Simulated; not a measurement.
**Question.** Mg2Si (fluorite or antifluorite type, Fm-3m) is relaxed with DFT-PBE with PAW potentials. What lattice parameters of the conventional cell result?

**Answer.** a = 6.365 Å.

**Question.** Is it a metal or does it have a gap at this level?

**Answer.** A gap of 0.22 eV, indirect.

Measured, for comparison: gap (eV) 0.77 [indirect, Γ–X; temperature not stated; as given in Byungki Ryu, Sungjin Park, Eun-Ae Choi et al., Journal of the Korean Physical Society (2019), arXiv:1905.06140] against 0.22. The calculation is for a static lattice.

The cell was relaxed with PBE under the symmetry of its start.

Potentials: the later of the program's two PAW sets.
